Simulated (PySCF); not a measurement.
# PH₃: NMR shifts at several levels of theory, part 1 of 2

Aim: compute the NMR shifts of PH₃ (`P`) at several levels, and see how far they spread and what each costs.

Computed with PySCF 2.14.0, with density-fitted response routines of our own, on a single molecule in the gas phase. Atoms are numbered from 0 throughout.

**Measured values to compare with.**

G. L. Stoychev, PhD thesis, Univ. Bonn 2021 (Stoychev, Auer, Izsak, Neese, JCTC 2018, 14, 619) reports, for the gas: 1H shielding of H1, H2, H3 29.24 ppm; 31P shielding of P0 594.5 ppm.

How close the calculation comes is told below.

## Step 1: The molecule as given

4 atoms, charge 0, multiplicity 1; geometry from: GFN2-xTB. The atoms were then displaced at random by about 0.03 Å, so the start is not that level's minimum.

Bonds of the start (Å): P0–H1 1.47, P0–H2 1.30, P0–H3 1.33.

## Step 2: Relaxing the molecule at PBE0-D3(BJ)/def2-SVP

Job settings and geometry (Å):

```
{"job": {"xc": "PBE0", "basis": "def2-SVP", "d3": "d3bj", "grid": 1, "shake": 0.03, "kind": "geom"}, "charge": 0, "multiplicity": 1}
P      0.055920    -0.072270     0.577490
H     -0.470050     1.048500    -0.220250
H      1.093530    -0.134580    -0.210480
H     -0.575640    -0.922540    -0.222950
```

Run with:

```console
$ OMP_NUM_THREADS=1 python probes_run.py task.json out
```

This one command runs all jobs of the session in turn.

Log:

```text
step   0  E = -342.88337523  max force = 0.059870
step   1  E = -342.89726285  max force = 0.001589
step   2  E = -342.89729330  max force = 0.000234
step   3  E = -342.89729362  max force = 0.000049
optimisation converged
```

Wall time 0.9 s (1 thread of Arm Neoverse V2, shared host).

Step by step:

```csv
step,energy from step 0 (eV),largest force component (eV/Å)
0,0.0000,3.0786
1,-0.3779,0.0817
2,-0.3787,0.0120
3,-0.3787,0.0025
```

Close pairs (by a distance rule), those that changed most:

```csv
bond,before (Å),after (Å),change (Å)
P0–H2,1.304,1.429,+0.125
P0–H3,1.328,1.429,+0.101
P0–H1,1.473,1.429,-0.044
```

The final coordinates are the input of the step that follows.

```csv
at the end point,value
point group (found at 0.08 Å tolerance),C3v
"rotational constants (GHz, main isotopes)","131.4, 131.4, 116.8"
dipole moment (D),0.91
```

## Step 3: Shielding tensors: WP04/pcSseg-2

Job settings and geometry (Å):

```
{"job": {"kind": "nmr", "xc": "WP04", "basis": "pcSseg-2", "pop": false}, "charge": 0, "multiplicity": 1}
P      0.028278    -0.029998     0.566707
H     -0.480656     1.067216    -0.194062
H      1.217165    -0.121078    -0.220784
H     -0.661027    -0.997030    -0.228051
```

With the program's defaults for keys left out, this is: GIAO WP04/pcSseg-2 NMR shielding, non-relativistic, gas phase.

Log:

```text
coarse grid: 3488 points
cycle   1  E = -346.8668116935  dE = -1.904e-01  |g| = 1.893e-01  |ddm| = 1.220e+00
cycle   2  E = -346.8688420431  dE = -2.030e-03  |g| = 1.725e-01  |ddm| = 3.853e-01
cycle   3  E = -346.8752712189  dE = -6.429e-03  |g| = 1.009e-02  |ddm| = 1.662e-01
cycle   4  E = -346.8752986989  dE = -2.748e-05  |g| = 5.385e-03  |ddm| = 1.361e-02
cycle   5  E = -346.8753073759  dE = -8.677e-06  |g| = 2.349e-04  |ddm| = 4.247e-03
final grid: 28048 points
cycle   6  E = -346.8795277501  dE = -1.133e-05  |g| = 7.948e-04  |ddm| = 1.321e-02
cycle   7  E = -346.8795278107  dE = -6.062e-08  |g| = 3.864e-04  |ddm| = 1.159e-03
cycle   8  E = -346.8795278454  dE = -3.468e-08  |g| = 1.763e-04  |ddm| = 5.667e-04
cycle   9  E = -346.8795278518  dE = -6.397e-09  |g| = 2.447e-05  |ddm| = 1.598e-04
cycle  10  E = -346.8795278519  dE = -1.301e-10  |g| = 5.311e-06  |ddm| = 1.926e-05
converged SCF energy = -346.8795278519

GIAO shielding tensors (ppm)
atom      isotropic    diamagn.    paramagn.     s11        s22        s33       span
  0 P      514.623     968.176    -453.553    488.193    527.827    527.850     39.657
  1 H       29.734      30.213      -0.480     26.055     27.135     36.011      9.956
  2 H       29.732      30.178      -0.446     26.054     27.135     36.009      9.955
  3 H       29.732      30.193      -0.461     26.053     27.135     36.008      9.954
```

Run time: 0.92 s. Hardware: 1 thread of Arm Neoverse V2, shared host; peak memory 0.29 GiB.

Shifts follow as δ = σ(reference) − σ, with reference shieldings (ppm) from runs at the same level and on the same kind of geometry: 1H TMS 31.61, 31P H3PO4 287.8. The references are single molecules in the gas phase, so shifts against H2O, NH3, PH3, H3PO4 or CFCl3 are not on the usual liquid scales and can be off by tens of ppm. Atoms listed in one row are averaged.

```csv
atoms,environment,σ (ppm),δ (ppm),measured
"H1, H2, H3",hydrogen on a phosphorus,29.73,1.88,29.24 (σ)
P0,phosphorus bonded to 3 H,514.6,-226.9,594.5 (σ)
```

Sources of the measured values: gas; G. L. Stoychev, PhD thesis, Univ. Bonn 2021 (Stoychev, Auer, Izsak, Neese, JCTC 2018, 14, 619). (σ) marks an absolute shielding.

## Step 4: NMR shieldings: B97-2/pcSseg-2

Job settings and geometry (Å):

```
{"job": {"kind": "nmr", "xc": "B97-2", "basis": "pcSseg-2", "pop": false}, "charge": 0, "multiplicity": 1}
P      0.028278    -0.029998     0.566707
H     -0.480656     1.067216    -0.194062
H      1.217165    -0.121078    -0.220784
H     -0.661027    -0.997030    -0.228051
```

With the program's defaults for keys left out, this is: GIAO B97-2/pcSseg-2 NMR shielding, non-relativistic, gas phase.

Log:

```text
coarse grid: 3488 points
cycle   1  E = -343.1739201278  dE = -1.910e-01  |g| = 9.270e-02  |ddm| = 1.197e+00
cycle   2  E = -343.1753336151  dE = -1.413e-03  |g| = 6.326e-02  |ddm| = 1.993e-01
cycle   3  E = -343.1766527735  dE = -1.319e-03  |g| = 1.719e-02  |ddm| = 8.520e-02
cycle   4  E = -343.1766948568  dE = -4.208e-05  |g| = 1.359e-03  |ddm| = 1.184e-02
cycle   5  E = -343.1766951761  dE = -3.192e-07  |g| = 3.417e-04  |ddm| = 1.499e-03
final grid: 28048 points
cycle   6  E = -343.1803846057  dE = -1.412e-05  |g| = 2.112e-03  |ddm| = 1.361e-02
cycle   7  E = -343.1803849261  dE = -3.204e-07  |g| = 9.470e-04  |ddm| = 2.475e-03
cycle   8  E = -343.1803851949  dE = -2.687e-07  |g| = 4.278e-04  |ddm| = 1.478e-03
cycle   9  E = -343.1803852323  dE = -3.745e-08  |g| = 2.027e-05  |ddm| = 3.705e-04
cycle  10  E = -343.1803852324  dE = -7.498e-11  |g| = 6.597e-06  |ddm| = 1.690e-05
converged SCF energy = -343.1803852324

GIAO shielding tensors (ppm)
atom      isotropic    diamagn.    paramagn.     s11        s22        s33       span
  0 P      571.838     965.828    -393.990    532.722    591.384    591.406     58.684
  1 H       29.305      29.608      -0.303     25.358     26.354     36.202     10.844
  2 H       29.304      29.578      -0.274     25.357     26.353     36.200     10.844
  3 H       29.303      29.590      -0.287     25.357     26.353     36.199     10.843
```

Run time: 0.87 s. Hardware: 1 thread of Arm Neoverse V2, shared host; peak memory 0.29 GiB.

Key values: δ P0 -268.6, H1 2.06 ppm (means over like atoms).

## Step 5: NMR shieldings: BHandHLYP/pcSseg-2

Job settings and geometry (Å):

```
{"job": {"kind": "nmr", "xc": "BHandHLYP", "basis": "pcSseg-2", "pop": false}, "charge": 0, "multiplicity": 1}
P      0.028278    -0.029998     0.566707
H     -0.480656     1.067216    -0.194062
H      1.217165    -0.121078    -0.220784
H     -0.661027    -0.997030    -0.228051
```

With the program's defaults for keys left out, this is: GIAO BHandHLYP/pcSseg-2 NMR shielding, non-relativistic, gas phase.

Log:

```text
coarse grid: 3488 points
cycle   1  E = -343.1466896256  dE = -2.275e-01  |g| = 1.086e-01  |ddm| = 1.170e+00
cycle   2  E = -343.1507409465  dE = -4.051e-03  |g| = 3.731e-02  |ddm| = 1.503e-01
cycle   3  E = -343.1511539626  dE = -4.130e-04  |g| = 1.222e-02  |ddm| = 4.529e-02
cycle   4  E = -343.1512012176  dE = -4.726e-05  |g| = 3.608e-03  |ddm| = 1.532e-02
cycle   5  E = -343.1512039201  dE = -2.702e-06  |g| = 3.035e-04  |ddm| = 3.517e-03
final grid: 28048 points
cycle   6  E = -343.1532714484  dE = -2.348e-06  |g| = 7.938e-04  |ddm| = 4.054e-03
cycle   7  E = -343.1532714998  dE = -5.135e-08  |g| = 3.646e-04  |ddm| = 7.440e-04
cycle   8  E = -343.1532715183  dE = -1.853e-08  |g| = 4.097e-05  |ddm| = 3.022e-04
cycle   9  E = -343.1532715188  dE = -4.522e-10  |g| = 5.340e-06  |ddm| = 5.139e-05
converged SCF energy = -343.1532715188

GIAO shielding tensors (ppm)
atom      isotropic    diamagn.    paramagn.     s11        s22        s33       span
  0 P      564.780     964.541    -399.761    530.729    581.793    581.818     51.089
  1 H       29.353      29.670      -0.317     25.437     26.378     36.243     10.807
  2 H       29.351      29.643      -0.292     25.435     26.377     36.241     10.806
  3 H       29.351      29.654      -0.303     25.435     26.378     36.240     10.805
```

Wall time 0.83 s (1 thread of Arm Neoverse V2, shared host); peak memory 0.29 GiB.

This run: δ P0 -261.2, H1 2.10 ppm (means over like atoms).

## Step 6: NMR shieldings: CAM-B3LYP/pcSseg-2

Job settings and geometry (Å):

```
{"job": {"kind": "nmr", "xc": "CAM-B3LYP", "basis": "pcSseg-2", "pop": false}, "charge": 0, "multiplicity": 1}
P      0.028278    -0.029998     0.566707
H     -0.480656     1.067216    -0.194062
H      1.217165    -0.121078    -0.220784
H     -0.661027    -0.997030    -0.228051
```

Level: GIAO CAM-B3LYP/pcSseg-2 NMR shielding, non-relativistic, gas phase.

Log:

```text
coarse grid: 3488 points
cycle   1  E = -343.1576383054  dE = -2.350e-01  |g| = 1.130e-01  |ddm| = 1.170e+00
cycle   2  E = -343.1612881753  dE = -3.650e-03  |g| = 4.472e-02  |ddm| = 1.565e-01
cycle   3  E = -343.1618104041  dE = -5.222e-04  |g| = 1.155e-02  |ddm| = 4.531e-02
cycle   4  E = -343.1618476218  dE = -3.722e-05  |g| = 4.453e-03  |ddm| = 1.466e-02
cycle   5  E = -343.1618519717  dE = -4.350e-06  |g| = 3.368e-04  |ddm| = 4.700e-03
final grid: 28048 points
cycle   6  E = -343.1649418266  dE = -3.694e-06  |g| = 1.014e-03  |ddm| = 5.129e-03
cycle   7  E = -343.1649418953  dE = -6.867e-08  |g| = 4.872e-04  |ddm| = 8.985e-04
cycle   8  E = -343.1649419217  dE = -2.642e-08  |g| = 5.611e-05  |ddm| = 3.396e-04
cycle   9  E = -343.1649419225  dE = -7.968e-10  |g| = 8.168e-06  |ddm| = 7.422e-05
converged SCF energy = -343.1649419225

GIAO shielding tensors (ppm)
atom      isotropic    diamagn.    paramagn.     s11        s22        s33       span
  0 P      561.340     965.134    -403.793    522.350    580.823    580.848     58.498
  1 H       29.280      29.473      -0.193     25.355     26.312     36.174     10.819
  2 H       29.279      29.450      -0.171     25.353     26.311     36.172     10.818
  3 H       29.279      29.459      -0.181     25.353     26.312     36.171     10.818
```

It took 1.1 s on 1 thread of Arm Neoverse V2, shared host; peak memory 0.3 GiB.

Key values: δ P0 -277.6, H1 2.06 ppm (means over like atoms).

## Step 7: NMR shieldings: wB97X-D/pcSseg-2

Job settings and geometry (Å):

```
{"job": {"kind": "nmr", "xc": "wB97X-D", "basis": "pcSseg-2", "pop": false}, "charge": 0, "multiplicity": 1}
P      0.028278    -0.029998     0.566707
H     -0.480656     1.067216    -0.194062
H      1.217165    -0.121078    -0.220784
H     -0.661027    -0.997030    -0.228051
```

Level: GIAO wB97X-D/pcSseg-2 NMR shielding, non-relativistic, gas phase.

Log:

```text
coarse grid: 3488 points
cycle   1  E = -343.1463800137  dE = -2.518e-01  |g| = 1.225e-01  |ddm| = 1.180e+00
cycle   2  E = -343.1513941853  dE = -5.014e-03  |g| = 4.932e-02  |ddm| = 1.643e-01
cycle   3  E = -343.1520048735  dE = -6.107e-04  |g| = 1.021e-02  |ddm| = 4.134e-02
cycle   4  E = -343.1520501217  dE = -4.525e-05  |g| = 4.624e-03  |ddm| = 1.617e-02
cycle   5  E = -343.1520562858  dE = -6.164e-06  |g| = 5.004e-04  |ddm| = 6.118e-03
final grid: 28048 points
cycle   6  E = -343.1580054166  dE = -3.545e-05  |g| = 1.945e-03  |ddm| = 1.871e-02
cycle   7  E = -343.1580063226  dE = -9.061e-07  |g| = 8.487e-04  |ddm| = 3.156e-03
cycle   8  E = -343.1580064805  dE = -1.578e-07  |g| = 2.151e-04  |ddm| = 7.983e-04
cycle   9  E = -343.1580064916  dE = -1.111e-08  |g| = 3.763e-05  |ddm| = 2.168e-04
cycle  10  E = -343.1580064924  dE = -8.571e-10  |g| = 8.510e-06  |ddm| = 7.488e-05
converged SCF energy = -343.1580064924

GIAO shielding tensors (ppm)
atom      isotropic    diamagn.    paramagn.     s11        s22        s33       span
  0 P      569.237     965.556    -396.320    529.419    589.128    589.162     59.743
  1 H       29.260      29.578      -0.318     25.286     26.260     36.234     10.948
  2 H       29.258      29.546      -0.288     25.284     26.258     36.233     10.949
  3 H       29.259      29.560      -0.301     25.284     26.259     36.233     10.948
```

Run time: 1.1 s. Hardware: 1 thread of Arm Neoverse V2, shared host; peak memory 0.3 GiB.

In short: δ P0 -276.2, H1 2.10 ppm (means over like atoms).

## Step 8: Shielding tensors: LC-wPBE/pcSseg-2

Job settings and geometry (Å):

```
{"job": {"kind": "nmr", "xc": "LC-wPBE", "basis": "pcSseg-2", "pop": false}, "charge": 0, "multiplicity": 1}
P      0.028278    -0.029998     0.566707
H     -0.480656     1.067216    -0.194062
H      1.217165    -0.121078    -0.220784
H     -0.661027    -0.997030    -0.228051
```

Method: GIAO LC-wPBE/pcSseg-2 NMR shielding, non-relativistic, gas phase.

Log:

```text
coarse grid: 3488 points
cycle   1  E = -343.0421952727  dE = -2.751e-01  |g| = 1.490e-01  |ddm| = 1.188e+00
cycle   2  E = -343.0492452547  dE = -7.050e-03  |g| = 5.209e-02  |ddm| = 1.463e-01
cycle   3  E = -343.0498278779  dE = -5.826e-04  |g| = 1.020e-02  |ddm| = 3.826e-02
cycle   4  E = -343.0499202222  dE = -9.234e-05  |g| = 2.385e-03  |ddm| = 2.328e-02
cycle   5  E = -343.0499242203  dE = -3.998e-06  |g| = 6.793e-04  |ddm| = 5.434e-03
final grid: 28048 points
cycle   6  E = -343.0579131003  dE = -2.337e-05  |g| = 4.318e-03  |ddm| = 1.140e-02
cycle   7  E = -343.0579140074  dE = -9.071e-07  |g| = 2.086e-03  |ddm| = 1.790e-03
cycle   8  E = -343.0579142536  dE = -2.463e-07  |g| = 7.332e-05  |ddm| = 8.668e-04
cycle   9  E = -343.0579142578  dE = -4.128e-09  |g| = 2.197e-05  |ddm| = 1.727e-04
cycle  10  E = -343.0579142581  dE = -2.804e-10  |g| = 5.274e-06  |ddm| = 4.857e-05
converged SCF energy = -343.0579142581

GIAO shielding tensors (ppm)
atom      isotropic    diamagn.    paramagn.     s11        s22        s33       span
  0 P      575.970     965.256    -389.285    535.949    595.967    595.994     60.045
  1 H       29.216      29.530      -0.314     25.182     26.161     36.305     11.123
  2 H       29.215      29.502      -0.288     25.181     26.160     36.303     11.122
  3 H       29.214      29.514      -0.299     25.181     26.160     36.302     11.122
```

It took 1.5 s on 1 thread of Arm Neoverse V2, shared host; peak memory 0.3 GiB.

In short: δ P0 -284.1, H1 2.10 ppm (means over like atoms).

(Continued in part 2 of 2.)
